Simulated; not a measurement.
Zinc-blende AlSb was calculated with PBEsol (plane waves, PAW).

Numerical settings: plane-wave cutoff 520 eV, 10×10×10 k mesh, scalar-relativistic PAW data made under PBE.

Computed at the level's own relaxed cell.

```
AlSb
1.0
    0.00000     3.07865     3.07865
    3.07865     0.00000     3.07865
    3.07865     3.07865     0.00000
Al Sb
1 1
Cartesian
  0.00000   0.00000   0.00000
  4.61798   4.61798   4.61798
```

Problem. Give the elastic tensor (Voigt notation, GPa, ions relaxed, in the Cartesian axes of the cell as printed).

Solution. 
```
   80.6    40.4    40.4     0.0     0.0     0.0
   40.4    80.6    40.4     0.0     0.0     0.0
   40.4    40.4    80.6     0.0     0.0     0.0
    0.0     0.0     0.0    37.0     0.0     0.0
    0.0     0.0     0.0     0.0    37.0     0.0
    0.0     0.0     0.0     0.0     0.0    37.0
```

Measured, for comparison: elastic constant C11 87.7 GPa, elastic constant C12 43.4 GPa, elastic constant C44 40.8 GPa (temperature not stated, not corrected to a static lattice; as tabulated in Oses et al. (2018), arXiv:1811.08464). Computed less measured: elastic constant C11 -8 %, elastic constant C12 -7 %, elastic constant C44 -9 %.

The program is a first-principles code.
